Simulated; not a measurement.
**AlBH (doublet): correlated methods under varied settings at angle Al2–B1–H3 = 167.9°**

What do other methods and options give for AlBH (doublet) at this geometry, and how long do they take?

Program: an electronic-structure code, Gaussian basis. Level of theory: the settings change from run to run. These are calculated values, not measurements.

12 further runs of the same task are left out: 11 that didn't finish, 1 set aside as unsound or not needed.

**1. What is computed**

The geometry derives from a PBE0/def2-TZVP stationary point (not a proven minimum). One angle is set to the value named; bond lengths are kept.

3 atoms, charge 0, spin multiplicity 2.

Atoms are counted from 1 here; the program's logs count them from 0.

Bond lengths: B1–Al2 2.120 Å, B1–H3 1.196 Å. Angles: Al2–B1–H3 167.9°.

Coordinates:

```xyz
3

B     0.0000   -0.0920    0.3143
Al    0.0000   -0.0334   -1.8050
H     0.0000    0.1253    1.4907
```

**2. MP2 on UHF/6-31G**

Contents of in.yaml:

```yaml
crystal:
  periodic: [false, false, false]
  atoms:
    - {symbol: B, position_ang: [0.000000, -0.091982, 0.314337]}
    - {symbol: Al, position_ang: [0.000000, -0.033351, -1.805038]}
    - {symbol: H, position_ang: [0.000000, 0.125333, 1.490702]}
basis:
  gaussian: {orbitals: 6-31G}
magnetization: {spin_polarized: true, initial_magnetization: 1}
correlation: {method: mp2, electrons: all}
```

Started as:

```
> dft run in.yaml --threads 1 --pin off --events-out ev --progress --plain --max-ram 2393MiB
```

What it wrote:

```text
Functional definition: HF
  name "HF"
  cite "Fock, Z. Phys. 61, 126 (1930) doi:10.1007/BF01340294"
  parent pbe
  exchange = exact_x
  correlation = 0
296 factors; integrals over basis functions are off by at most 2.5e-4 eV
mean field evaluation 1: about -7265.5700 eV, gradient 5.6e0 eV
mean field evaluation 2: about -7265.5705 eV, gradient 5.6e0 eV
mean field evaluation 4: about -7266.1601 eV, gradient 8.1e-1 eV
mean field evaluation 8: about -7266.2072 eV, gradient 9.2e-2 eV
mean field evaluation 16: about -7266.3059 eV, gradient 1.8e-2 eV
mean field evaluation 32: about -7266.3074 eV, gradient 4.3e-2 eV
mean field evaluation 64: about -7265.0708 eV, gradient 9.5e-2 eV
mean field evaluation 96: about -7265.0712 eV, gradient 4.9e-5 eV
mean field evaluation 128: about -7266.2649 eV, gradient 1.3e-1 eV
mean field evaluation 160: about -7266.3098 eV, gradient 4.1e-2 eV
mean field evaluation 192: about -7266.3060 eV, gradient 3.0e-1 eV
mean field evaluation 224: about -7266.2933 eV, gradient 1.0e-1 eV
mean field evaluation 256: about -7266.3104 eV, gradient 1.7e-2 eV
mean field evaluation 288: about -7266.2365 eV, gradient 1.9e-4 eV
mean field evaluation 320: about -7266.2082 eV, gradient 8.6e-2 eV
mean field evaluation 352: about -7266.3088 eV, gradient 1.2e-1 eV
mean field -7266.31051028 eV, -267.0319859706 hartree, gradient 1.1e-8 eV, S^2 1.195033; 21 other end points of the search recorded, 0 dependent functions left out
reference -7266.31051028 eV, -267.0319859706 hartree; 10, 9 occupied and 14, 15 virtual orbitals, 296 factors
second order -1.62274498 eV of doubles, -0.00000000 eV of singles
Total energy: -7267.93325526 eV, -267.0916207487 hartree
```

It took 1.3 s on 1 thread of Intel Xeon Platinum 8375C at 2.90GHz, shared host.

From the report: ⟨S²⟩ of the determinant 1.195 (pure doublet: 0.75).

**3. BCCD(T) on ROHF/def2-SVPD**

Changes to in.yaml since step 2:

```diff
@@ -7,4 +7,5 @@
 basis:
-  gaussian: {orbitals: 6-31G}
-magnetization: {spin_polarized: true, initial_magnetization: 1}
-correlation: {method: mp2, electrons: all}
+  gaussian: {orbitals: def2-SVPD}
+magnetization: {spin_polarized: false, initial_magnetization: 1}
+correlation: {method: bccd_t, electrons: outside_noble_gas}
+accuracy: high
```

Same command.

What it wrote (excerpt; [...] marks lines left out):

```text
Functional definition: HF
  name "HF"
  cite "Fock, Z. Phys. 61, 126 (1930) doi:10.1007/BF01340294"
  parent pbe
[...]
906 factors; integrals over basis functions are off by at most 3.4e-9 eV
[...]
mean field -7264.34790742 eV, -266.9598616457 hartree, gradient 7.9e-9 eV, S^2 0.750000; 11 other end points of the search recorded, 0 dependent functions left out
[...]
determinant -7264.34790742 eV, -266.9598616457 hartree, with singles and doubles -7268.21979213 eV, -267.1021507844 hartree
determinant -7264.33725398 eV, -266.9594701389 hartree, with singles and doubles -7268.21659883 eV, -267.1020334328 hartree
determinant -7262.61612765 eV, -266.8962199132 hartree, with singles and doubles -7266.78986996 eV, -267.0496021141 hartree
determinant -7264.34790742 eV, -266.9598616457 hartree, with singles and doubles -7268.19834561 eV, -267.1013626392 hartree
determinant -7264.33725398 eV, -266.9594701389 hartree, with singles and doubles -7268.19545476 eV, -267.1012564028 hartree
[...]
unrestricted determinant -7264.55889592 eV, -266.9676153302 hartree, S^2 1.2851
6 core orbitals not correlated: weight in the atoms' cores, before any rotation towards them, 1.000 or more for the frozen orbitals, at most 0.000 for the correlated occupied ones
reference -7264.34790742 eV, -266.9598616457 hartree; 4, 3 occupied and 42, 43 virtual orbitals, 906 factors
second order -2.88157765 eV of doubles, -0.04696360 eV of singles
cycle   1  -3.85228221 eV  change   -1.8e-3 eV  update   4.1e-3
[...]
cycle  28  -3.84940579 eV  change   2.9e-10 eV  update  8.3e-10
perturbative correction -0.11572899 eV, -0.0042529620 hartree
Total energy: -7268.31304220 eV, -267.1055776615 hartree
```

Wall time 16 s (1 thread of Intel Xeon Platinum 8375C at 2.90GHz, shared host); peak memory 0.25 GiB.

From the report: correlation -3.9651 eV; largest double amplitude 0.07.

**4. BCCD on UHF/def2-SVP**

Contents of in.yaml:

```yaml
crystal:
  periodic: [false, false, false]
  atoms:
    - {symbol: B, position_ang: [0.000000, -0.091982, 0.314337]}
    - {symbol: Al, position_ang: [0.000000, -0.033351, -1.805038]}
    - {symbol: H, position_ang: [0.000000, 0.125333, 1.490702]}
basis:
  gaussian: {orbitals: def2-SVP}
magnetization: {spin_polarized: true, initial_magnetization: 1}
correlation: {method: bccd, electrons: all}
scf: {lower_state_search: off}
output: {forces: true}
```

Launched as before.

What it wrote (excerpt; [...] marks lines left out):

```text
Functional definition: HF
  name "HF"
  cite "Fock, Z. Phys. 61, 126 (1930) doi:10.1007/BF01340294"
  parent pbe
[...]
355 factors; integrals over basis functions are off by at most 1.0e-3 eV
[...]
mean field -7264.50496395 eV, -266.9656333669 hartree, gradient 7.4e-9 eV, S^2 1.264532; 1 other end points of the search recorded, 0 dependent functions left out
reference -7264.50496395 eV, -266.9656333669 hartree; 10, 9 occupied and 27, 28 virtual orbitals, 355 factors
second order -2.74852738 eV of doubles, -0.00000000 eV of singles
cycle   1  -3.31060406 eV  change   -5.6e-1 eV  update   7.8e-2
[...]
cycle 231  -3.75937481 eV  change   7.9e-10 eV  update   4.2e-9
[...]
Total energy: -7268.26433876 eV, -267.1037878431 hartree
Atom 0 at     0.000000    -0.091982     0.314337 Å, force     0.000000     0.039647     0.111181 eV/Å
Atom 1 at     0.000000    -0.033351    -1.805038 Å, force    -0.000000    -0.023551    -0.347500 eV/Å
Atom 2 at     0.000000     0.125333     1.490702 Å, force    -0.000000    -0.016095     0.236319 eV/Å
Dipole moment:    -0.000000     0.029878     0.183394 e Å
Checks for a lower state left out: starts, cluster_reference, orbital_swaps, neighbouring_geometries, increment
```

It took 25 s on 1 thread of Intel Xeon Platinum 8375C at 2.90GHz, shared host.

From the report: ⟨S²⟩ of the determinant 1.265 (pure doublet: 0.75); correlation -3.7594 eV; largest double amplitude 0.07. The determinant is far from a pure spin state, so its energy mixes those of several spin states (harmless only where they are near-degenerate, as at dissociation).

**5. The runs in one table**

```
                    level         correlated  functions  energy (eV)   time
         MP2 on UHF/6-31G                all         24   -7267.9333  1.3 s
BCCD(T) on ROHF/def2-SVPD  outside noble gas         52   -7268.3130   16 s
     BCCD on UHF/def2-SVP                all         37   -7268.2643   25 s
```

**6. What came out**

| quantity | value |
| --- | --- |
| runs | 3 |
| quickest | MP2 on UHF/6-31G, 1.3 s |
| slowest | BCCD on UHF/def2-SVP, 25 s |

In words: Total energies in different bases, with other cores or another treatment of relativity can't be set against each other. BCCD on UHF/def2-SVP took 19 times as long as MP2 on UHF/6-31G; the jobs differ in more than the method.
